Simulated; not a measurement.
**Al₂H₃ (doublet): one geometry, many settings**

Aim: run Al₂H₃ (doublet) at one geometry under a spread of methods and options, and see what each costs and gives.

Computed with an electronic-structure code, Gaussian basis. Level: the settings change from run to run.

24 further runs of the same task are left out: 2 for a known fault of the program, 8 that didn't finish, 14 set aside as unsound or not needed.

## Step 1: The geometry

The geometry is a PBE0/def2-TZVP stationary point (not a proven minimum).

5 atoms, charge 0, spin multiplicity 2.

Atoms are counted from 1 here; the program's logs count them from 0.

Bond lengths: Al1–Al2 2.456 Å, Al1–H3 1.587 Å, Al1–H4 1.587 Å, Al2–H5 1.589 Å. Angles: Al2–Al1–H3 117.8°, Al2–Al1–H4 117.8°, H3–Al1–H4 124.5°, Al1–Al2–H5 180.0°.

## Step 2: CISDT/STO-3G

in.yaml reads:

```yaml
crystal:
  periodic: [false, false, false]
  atoms:
    - {symbol: Al, position_ang: [0.000000, 0.000000, 1.208018]}
    - {symbol: Al, position_ang: [0.000000, 0.000000, -1.247506]}
    - {symbol: H, position_ang: [0.000000, 1.404177, 1.946978]}
    - {symbol: H, position_ang: [0.000000, -1.404176, 1.946978]}
    - {symbol: H, position_ang: [0.000000, 0.000000, -2.836903]}
basis:
  gaussian: {orbitals: STO-3G, point_charges: [{charge: 1.00, position_ang: [3.388, 0.731, 0.567]}]}
magnetization: {spin_polarized: false, initial_magnetization: 1}
correlation: {active_space: {ras: {orbitals: [4, 1, 6], electrons: 9, max_holes: 3, max_particles: 3}, fixed_orbitals: true}}
output: {forces: true}
```

On the command line:

```console
dft run in.yaml --threads 1 --pin off --events-out ev --progress --plain --max-ram 2393MiB
```

Standard output:

```text
Functional definition: HF
  name "HF"
  cite "Fock, Z. Phys. 61, 126 (1930) doi:10.1007/BF01340294"
  parent pbe
  exchange = exact_x
  correlation = 0
222 factors; integrals over basis functions are off by at most 9.1e-5 eV
mean field evaluation 1: about -13046.9258 eV, gradient 1.4e1 eV
mean field evaluation 2: about -13046.9424 eV, gradient 1.4e1 eV
mean field evaluation 4: about -13048.9708 eV, gradient 2.1e0 eV
mean field evaluation 8: about -13050.1218 eV, gradient 7.0e-1 eV
mean field evaluation 16: about -13050.1478 eV, gradient 2.5e-5 eV
mean field evaluation 32: about -13049.4741 eV, gradient 2.4e0 eV
mean field -13050.14779050 eV, -479.5840855931 hartree, gradient 2.4e-6 eV, S^2 0.750000; 7 other end points of the search recorded, 0 dependent functions left out
reference -13050.14779050 eV, -479.5840855931 hartree; 15, 14 occupied and 6, 7 virtual orbitals, 222 factors
state -13052.63061844 eV, -479.6753278368 hartree
the calculation of the forces begins
Total energy: -13052.63061844 eV, -479.6753278368 hartree
Atom 0 at     0.000000     0.000000     1.208018 Å, force    -0.479876    -0.134954    -1.640320 eV/Å
Atom 1 at     0.000000     0.000000    -1.247506 Å, force    -0.133437    -0.017183     1.525427 eV/Å
Atom 2 at     0.000000     1.404177     1.946978 Å, force     0.256459    -1.436822    -0.749715 eV/Å
Atom 3 at     0.000000    -1.404176     1.946978 Å, force     0.172691     1.519425    -0.722478 eV/Å
Atom 4 at     0.000000     0.000000    -2.836903 Å, force     0.088785     0.014238     1.520818 eV/Å
Dipole moment:    -0.107485    -0.033535    -0.329417 e Å
```

Wall time 0.39 s (1 thread of Arm Neoverse V2, shared host).

From the report: 12,495 determinants.

## Step 3: CCSDT/6-31G

in.yaml reads:

```yaml
crystal:
  periodic: [false, false, false]
  atoms:
    - {symbol: Al, position_ang: [0.000000, 0.000000, 1.208018]}
    - {symbol: Al, position_ang: [0.000000, 0.000000, -1.247506]}
    - {symbol: H, position_ang: [0.000000, 1.404177, 1.946978]}
    - {symbol: H, position_ang: [0.000000, -1.404176, 1.946978]}
    - {symbol: H, position_ang: [0.000000, 0.000000, -2.836903]}
basis:
  gaussian: {orbitals: 6-31G}
magnetization: {spin_polarized: true, initial_magnetization: 1}
hamiltonian: {xc: {name: PBE}}
correlation: {method: ccsdt, electrons: outside_noble_gas}
accuracy: high
scf: {lower_state_search: off}
```

The command is unchanged.

Standard output, cut to the lines that bear on the results:

```text
Functional definition: PBE
  name "PBE"
  cite "Perdew, Burke & Ernzerhof, Phys. Rev. Lett. 77, 3865 (1996) doi:10.1103/PhysRevLett.77.3865"
  parent pbe
[...]
713 factors; integrals over basis functions are off by at most 2.6e-9 eV
[...]
mean field -13231.52657739 eV, -486.2496330682 hartree, gradient 3.4e-8 eV, S^2 0.752308; 0 other end points of the search recorded, 0 dependent functions left out
10 core orbitals not correlated: weight in the atoms' cores, before any rotation towards them, 1.000 or more for the frozen orbitals, at most 0.000 for the correlated occupied ones
reference -13209.35027541 eV, -485.4346690022 hartree; 5, 4 occupied and 17, 18 virtual orbitals, 713 factors
second order -1.92146052 eV of doubles, -0.23118773 eV of singles
cycle   1  -2.57844905 eV  change   -4.3e-1 eV  update   6.7e-2
[...]
cycle  25  -2.87031132 eV  change   8.5e-10 eV  update  9.8e-10
Total energy: -13212.22058673 eV, -485.5401509975 hartree
Checks for a lower state left out: stability, starts, cluster_reference, orbital_swaps, neighbouring_geometries, increment
```

Wall time 3.4 s (1 thread of Arm Neoverse V2, shared host).

From the report: ⟨S²⟩ of the determinant 0.752 (pure doublet: 0.75); correlation -2.8703 eV; T1 0.024; largest double amplitude 0.07. The orbitals are Kohn-Sham ones, so correlation energy and T1 don't compare with those on Hartree-Fock orbitals.

## Step 4: MP2 on ROHF/cc-pVDZ

in.yaml reads:

```yaml
crystal:
  periodic: [false, false, false]
  atoms:
    - {symbol: Al, position_ang: [0.000000, 0.000000, 1.208018]}
    - {symbol: Al, position_ang: [0.000000, 0.000000, -1.247506]}
    - {symbol: H, position_ang: [0.000000, 1.404177, 1.946978]}
    - {symbol: H, position_ang: [0.000000, -1.404176, 1.946978]}
    - {symbol: H, position_ang: [0.000000, 0.000000, -2.836903]}
basis:
  gaussian: {orbitals: cc-pVDZ, point_charges: [{charge: 1.00, position_ang: [4.390, 0.496, 0.010]}]}
magnetization: {spin_polarized: false, initial_magnetization: 1}
correlation: {method: mp2, electrons: all}
output: {forces: true}
```

Same command.

Standard output, cut to the lines that bear on the results:

```text
Functional definition: HF
  name "HF"
  cite "Fock, Z. Phys. 61, 126 (1930) doi:10.1007/BF01340294"
  parent pbe
[...]
490 factors; integrals over basis functions are off by at most 1.0e-3 eV
[...]
mean field -13211.68356377 eV, -485.5204157679 hartree, gradient 9.5e-6 eV, S^2 0.750000; 3 other end points of the search recorded, 0 dependent functions left out
[...]
reference -13211.68356377 eV, -485.5204157679 hartree; 15, 14 occupied and 36, 37 virtual orbitals, 490 factors
second order -3.50905605 eV of doubles, -0.03391369 eV of singles
[...]
Total energy: -13215.22653351 eV, -485.6506175041 hartree
Atom 0 at     0.000000     0.000000     1.208018 Å, force    -0.210648    -0.024452     0.396215 eV/Å
Atom 1 at     0.000000     0.000000    -1.247506 Å, force     0.092552     0.005627    -0.374736 eV/Å
Atom 2 at     0.000000     1.404177     1.946978 Å, force     0.115958    -0.016706    -0.063391 eV/Å
Atom 3 at     0.000000    -1.404176     1.946978 Å, force     0.116862     0.046353    -0.066845 eV/Å
Atom 4 at     0.000000     0.000000    -2.836903 Å, force     0.023800     0.005119     0.105462 eV/Å
Dipole moment:    -0.366399    -0.037797    -0.309657 e Å
```

Run time: 1 s. Hardware: 1 thread of Arm Neoverse V2, shared host.

## Step 5: CCSDT on ROHF/def2-SVP

Edit in.yaml of step 4 so:

```diff
@@ -9,5 +9,5 @@
 basis:
-  gaussian: {orbitals: cc-pVDZ, point_charges: [{charge: 1.00, position_ang: [4.390, 0.496, 0.010]}]}
+  gaussian: {orbitals: def2-SVP}
 magnetization: {spin_polarized: false, initial_magnetization: 1}
-correlation: {method: mp2, electrons: all}
-output: {forces: true}
+correlation: {method: ccsdt, electrons: valence}
+scf: {lower_state_search: full}
```

Launched as before.

Standard output, cut to the lines that bear on the results:

```text
Functional definition: HF
  name "HF"
  cite "Fock, Z. Phys. 61, 126 (1930) doi:10.1007/BF01340294"
  parent pbe
[...]
823 factors; integrals over basis functions are off by at most 2.3e-7 eV
[...]
mean field -13207.23962424 eV, -485.3571040023 hartree, gradient 3.8e-6 eV, S^2 0.750000; 14 other end points of the search recorded, 0 dependent functions left out
determinant -13207.23962424 eV, -485.3571040023 hartree, with singles and doubles -13211.36399088 eV, -485.5086716808 hartree
determinant -13206.57405462 eV, -485.3326447698 hartree, with singles and doubles -13210.66476029 eV, -485.4829754304 hartree
determinant -13204.28151278 eV, -485.2483954111 hartree, with singles and doubles -13208.67409066 eV, -485.4098196708 hartree
determinant -13204.13913109 eV, -485.2431629805 hartree, with singles and doubles -13208.58447481 eV, -485.4065263493 hartree
10 core orbitals not correlated: weight in the atoms' cores, before any rotation towards them, 1.000 or more for the frozen orbitals, at most 0.000 for the correlated occupied ones
reference -13207.23962424 eV, -485.3571040023 hartree; 5, 4 occupied and 36, 37 virtual orbitals, 823 factors
second order -3.15603924 eV of doubles, -0.02879411 eV of singles
cycle   1  -3.84842608 eV  change   -6.6e-1 eV  update   7.6e-2
[...]
cycle  17  -4.25596692 eV  change    3.9e-7 eV  update   2.3e-7
Total energy: -13211.49559116 eV, -485.5135079018 hartree
```

Run time: 9.5 s. Hardware: 1 thread of Arm Neoverse V2, shared host.

From the report: correlation -4.2560 eV; T1 0.021; largest double amplitude 0.06.

## Step 6: BCCD/6-31++G**

Edit in.yaml of step 5 so:

```diff
@@ -9,5 +9,6 @@
 basis:
-  gaussian: {orbitals: def2-SVP}
+  gaussian: {orbitals: "6-31++G**"}
 magnetization: {spin_polarized: false, initial_magnetization: 1}
-correlation: {method: ccsdt, electrons: valence}
+hamiltonian: {xc: {name: B3LYP}}
+correlation: {method: bccd, electrons: valence}
 scf: {lower_state_search: full}
```

Same command.

Standard output, cut to the lines that bear on the results:

```text
Functional definition: B3LYP
  name "B3LYP"
  cite "Stephens, Devlin, Chabalowski & Frisch, J. Phys. Chem. 98, 11623 (1994) doi:10.1021/j100096a001"
  cite "Becke, Phys. Rev. A 38, 3098 (1988) doi:10.1103/PhysRevA.38.3098"
  cite "Lee, Yang & Parr, Phys. Rev. B 37, 785 (1988) doi:10.1103/PhysRevB.37.785"
  cite "Vosko, Wilk & Nusair, Can. J. Phys. 58, 1200 (1980) doi:10.1139/p80-159"
[...]
533 factors; integrals over basis functions are off by at most 1.4e-3 eV
[...]
mean field -13241.13156801 eV, -486.6026099630 hartree, gradient 5.1e-6 eV, S^2 0.750000; 9 other end points of the search recorded, 0 dependent functions left out
[...]
10 core orbitals not correlated: weight in the atoms' cores, before any rotation towards them, 1.000 or more for the frozen orbitals, at most 0.000 for the correlated occupied ones
reference -13210.41928692 eV, -485.4739544505 hartree; 5, 4 occupied and 49, 50 virtual orbitals, 533 factors
second order -3.24740659 eV of doubles, -0.20832207 eV of singles
cycle   1  -3.98495658 eV  change   -5.3e-1 eV  update   6.2e-2
[...]
cycle  11  -4.20142737 eV  change    6.3e-7 eV  update   5.9e-6
Total energy: -13214.62071429 eV, -485.6283540585 hartree
```

Wall time 11 s (1 thread of Arm Neoverse V2, shared host).

From the report: correlation -4.2014 eV; largest double amplitude 0.04.

## Step 7: BCCD(T) on ROHF/cc-pVDZ

Edit in.yaml of step 6 so:

```diff
@@ -9,6 +9,5 @@
 basis:
-  gaussian: {orbitals: "6-31++G**"}
+  gaussian: {orbitals: cc-pVDZ}
 magnetization: {spin_polarized: false, initial_magnetization: 1}
-hamiltonian: {xc: {name: B3LYP}}
-correlation: {method: bccd, electrons: valence}
-scf: {lower_state_search: full}
+correlation: {method: bccd_t, electrons: outside_noble_gas}
+scf: {lower_state_search: off}
```

The command is unchanged.

Standard output, cut to the lines that bear on the results:

```text
Functional definition: HF
  name "HF"
  cite "Fock, Z. Phys. 61, 126 (1930) doi:10.1007/BF01340294"
  parent pbe
[...]
490 factors; integrals over basis functions are off by at most 1.0e-3 eV
[...]
mean field -13211.55139905 eV, -485.5155588039 hartree, gradient 2.0e-6 eV, S^2 0.750000; 0 other end points of the search recorded, 0 dependent functions left out
10 core orbitals not correlated: weight in the atoms' cores, before any rotation towards them, 1.000 or more for the frozen orbitals, at most 0.000 for the correlated occupied ones
reference -13211.55139905 eV, -485.5155588039 hartree; 5, 4 occupied and 36, 37 virtual orbitals, 490 factors
second order -3.21949367 eV of doubles, -0.03442388 eV of singles
cycle   1  -3.96981351 eV  change   -7.2e-1 eV  update   7.3e-2
[...]
cycle  11  -4.24385060 eV  change    1.3e-6 eV  update   6.9e-6
perturbative correction -0.10719721 eV, -0.0039394247 hartree
Total energy: -13215.90244685 eV, -485.6754568614 hartree
Checks for a lower state left out: stability, starts, cluster_reference, orbital_swaps, neighbouring_geometries, increment
```

It took 0.9 s on 1 thread of Arm Neoverse V2, shared host.

From the report: correlation -4.3510 eV; largest double amplitude 0.06.

## Step 8: HF/cc-pVDZ

Edit in.yaml of step 7 so:

```diff
@@ -9,5 +9,6 @@
 basis:
-  gaussian: {orbitals: cc-pVDZ}
-magnetization: {spin_polarized: false, initial_magnetization: 1}
-correlation: {method: bccd_t, electrons: outside_noble_gas}
+  gaussian: {orbitals: cc-pVDZ, fitting: {mean_field: def2-universal-jkfit}}
+magnetization: {spin_polarized: true, initial_magnetization: 1}
+hamiltonian: {xc: hf}
 scf: {lower_state_search: off}
+output: {orbitals: {seedname: orbitals}}
```

Same command.

Standard output:

```text
Functional definition: HF
  name "HF"
  cite "Fock, Z. Phys. 61, 126 (1930) doi:10.1007/BF01340294"
  parent pbe
  exchange = exact_x
  correlation = 0
these checks for a lower state are left out or cut short: stability, starts, cluster_reference, orbital_swaps, neighbouring_geometries, increment
310 factors; integrals over basis functions are off by at most 4.0e-1 eV
mean field evaluation 1: about -13210.6091 eV, gradient 7.6e0 eV
mean field evaluation 2: about -13211.4565 eV, gradient 2.4e0 eV
mean field evaluation 4: about -13211.6003 eV, gradient 4.5e-1 eV
mean field evaluation 8: about -13211.6178 eV, gradient 5.4e-6 eV
mean field -13211.61783771 eV, -485.5180003798 hartree, gradient 5.4e-6 eV, S^2 0.764029; 0 other end points of the search recorded, 0 dependent functions left out
reference -13211.61783771 eV, -485.5180003798 hartree; 15, 14 occupied and 36, 37 virtual orbitals, 310 factors
Total energy: -13211.61783771 eV, -485.5180003798 hartree
Checks for a lower state left out: stability, starts, cluster_reference, orbital_swaps, neighbouring_geometries, increment
```

Wall time 0.12 s (1 thread of Arm Neoverse V2, shared host).

From the report: ⟨S²⟩ of the determinant 0.764 (pure doublet: 0.75).

## Step 9: BCCD(T) on UHF/def2-mTZVP

Edit in.yaml of step 8 so:

```diff
@@ -9,6 +9,6 @@
 basis:
-  gaussian: {orbitals: cc-pVDZ, fitting: {mean_field: def2-universal-jkfit}}
+  gaussian: {orbitals: def2-mTZVP}
 magnetization: {spin_polarized: true, initial_magnetization: 1}
-hamiltonian: {xc: hf}
-scf: {lower_state_search: off}
-output: {orbitals: {seedname: orbitals}}
+correlation: {method: bccd_t, electrons: valence}
+accuracy: high
+scf: {lower_state_search: light}
```

The command is unchanged.

Standard output, cut to the lines that bear on the results:

```text
Functional definition: HF
  name "HF"
  cite "Fock, Z. Phys. 61, 126 (1930) doi:10.1007/BF01340294"
  parent pbe
[...]
989 factors; integrals over basis functions are off by at most 4.4e-9 eV
[...]
mean field -13211.50928914 eV, -485.5140112932 hartree, gradient 2.8e-8 eV, S^2 0.761825; 8 other end points of the search recorded, 0 dependent functions left out
determinant -13211.50928914 eV, -485.5140112932 hartree, with singles and doubles -13214.64872302 eV, -485.6293833604 hartree
determinant -13210.90729067 eV, -485.4918882575 hartree, with singles and doubles -13213.95221168 eV, -485.6037870407 hartree
determinant -13208.74983122 eV, -485.4126030850 hartree, with singles and doubles -13212.09169828 eV, -485.5354144344 hartree
determinant -13208.51929787 eV, -485.4041311409 hartree, with singles and doubles -13211.97999147 eV, -485.5313092847 hartree
10 core orbitals not correlated: weight in the atoms' cores, before any rotation towards them, 1.000 or more for the frozen orbitals, at most 0.000 for the correlated occupied ones
reference -13211.50928914 eV, -485.5140112932 hartree; 5, 4 occupied and 38, 39 virtual orbitals, 989 factors
second order -2.32829973 eV of doubles, -0.00000000 eV of singles
cycle   1  -3.11911563 eV  change   -1.0e-1 eV  update   2.0e-2
[...]
cycle  22  -3.13319249 eV  change   1.3e-10 eV  update   1.1e-9
perturbative correction -0.09157390 eV, -0.0033652789 hartree
Total energy: -13214.73405553 eV, -485.6325192725 hartree
```

Run time: 4.5 s. Hardware: 1 thread of Arm Neoverse V2, shared host.

From the report: ⟨S²⟩ of the determinant 0.762 (pure doublet: 0.75); correlation -3.2248 eV; largest double amplitude 0.06.

## Step 10: MP2 on UHF/cc-pVDZ

Edit in.yaml of step 9 so:

```diff
@@ -9,6 +9,4 @@
 basis:
-  gaussian: {orbitals: def2-mTZVP}
+  gaussian: {orbitals: cc-pVDZ}
 magnetization: {spin_polarized: true, initial_magnetization: 1}
-correlation: {method: bccd_t, electrons: valence}
-accuracy: high
-scf: {lower_state_search: light}
+correlation: {method: mp2, electrons: outside_noble_gas}
```

Same command.

Standard output:

```text
Functional definition: HF
  name "HF"
  cite "Fock, Z. Phys. 61, 126 (1930) doi:10.1007/BF01340294"
  parent pbe
  exchange = exact_x
  correlation = 0
490 factors; integrals over basis functions are off by at most 1.0e-3 eV
mean field evaluation 1: about -13210.6062 eV, gradient 7.6e0 eV
mean field evaluation 2: about -13210.6078 eV, gradient 7.6e0 eV
mean field evaluation 4: about -13211.5765 eV, gradient 7.7e-1 eV
mean field evaluation 8: about -13211.6173 eV, gradient 1.6e-2 eV
mean field evaluation 16: about -13210.9493 eV, gradient 4.8e-3 eV
mean field evaluation 32: about -13211.6146 eV, gradient 2.8e-1 eV
mean field -13211.61728175 eV, -485.5179799484 hartree, gradient 2.5e-6 eV, S^2 0.764031; 6 other end points of the search recorded, 0 dependent functions left out
10 core orbitals not correlated: weight in the atoms' cores, before any rotation towards them, 1.000 or more for the frozen orbitals, at most 0.000 for the correlated occupied ones
reference -13211.61728175 eV, -485.5179799484 hartree; 5, 4 occupied and 36, 37 virtual orbitals, 490 factors
second order -3.17583149 eV of doubles, -0.00000000 eV of singles
Total energy: -13214.79311323 eV, -485.6346896029 hartree
```

Wall time 0.6 s (1 thread of Arm Neoverse V2, shared host).

From the report: ⟨S²⟩ of the determinant 0.764 (pure doublet: 0.75).

## Step 11: The runs in one table

Where basis and cores are those of an earlier UCCSDT(Q)/cc-pVDZ run (-13215.9398 eV), and the state is the same kind, the miss against it is given.

```
                                      level         correlated  functions  energy (eV)  from UCCSDT(Q) (meV)    time
       CISDT/STO-3G (beside a point charge)            valence         21  -13052.6306                        0.39 s
              CCSDT/6-31G (on PBE orbitals)  outside noble gas         32  -13212.2206                         3.4 s
MP2 on ROHF/cc-pVDZ (beside a point charge)                all         51  -13215.2265                           1 s
                     CCSDT on ROHF/def2-SVP            valence         51  -13211.4956                         9.5 s
         BCCD/6-31++G** (on B3LYP orbitals)            valence         64  -13214.6207                          11 s
                    BCCD(T) on ROHF/cc-pVDZ  outside noble gas         51  -13215.9024                  37.4   0.9 s
                                 HF/cc-pVDZ                            51  -13211.6178                4322.0  0.12 s
                  BCCD(T) on UHF/def2-mTZVP            valence         53  -13214.7341                         4.5 s
                         MP2 on UHF/cc-pVDZ  outside noble gas         51  -13214.7931                1146.7   0.6 s
```

## Step 12: What came out

```
quantity                                     value
    runs                                         9
quickest                        HF/cc-pVDZ, 0.12 s
 slowest  BCCD/6-31++G** (on B3LYP orbitals), 11 s
```

Total energies in different bases, with other cores or another treatment of relativity can't be set against each other. BCCD/6-31++G** (on B3LYP orbitals) took 88 times as long as HF/cc-pVDZ; the jobs differ in more than the method. Among the correlated runs with a miss given, it spans +37 to +1147 meV. Hartree-Fock, CASSCF and CASCI lack dynamic correlation by design.
